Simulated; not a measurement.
Results of r²SCAN+rVV10 (plane waves, PAW) for zinc-blende CuCl.

Numerical settings: plane-wave cutoff 560 eV, 12×12×12 k mesh, Fermi–Dirac smearing 0.01 eV, no spin polarisation, scalar-relativistic PAW data made under PBE.

Properties against volume:

```json
[
 {"V (Å³/atom)": "17.727", "P (GPa)": "4.42", "direct gap at Γ (eV)": "1.099"},
 {"V (Å³/atom)": "18.104", "P (GPa)": "2.77", "direct gap at Γ (eV)": "1.046"},
 {"V (Å³/atom)": "18.481", "P (GPa)": "1.30", "direct gap at Γ (eV)": "0.996"},
 {"V (Å³/atom)": "18.858", "P (GPa)": "0.01", "direct gap at Γ (eV)": "0.950"},
 {"V (Å³/atom)": "19.236", "P (GPa)": "-1.14", "direct gap at Γ (eV)": "0.906"},
 {"V (Å³/atom)": "19.613", "P (GPa)": "-2.16", "direct gap at Γ (eV)": "0.865"},
 {"V (Å³/atom)": "19.990", "P (GPa)": "-3.06", "direct gap at Γ (eV)": "0.826"}
]
```

A straight line through the gaps at Γ against ln V gives a volume deformation potential dE_g(Γ)/d ln V of -2.3 eV: the gap at Γ widens under compression.

Measured, for comparison: band gap 3.39 eV (2 K, zero-point motion not removed; as tabulated in arXiv:1206.3780).

The program is a first-principles code.
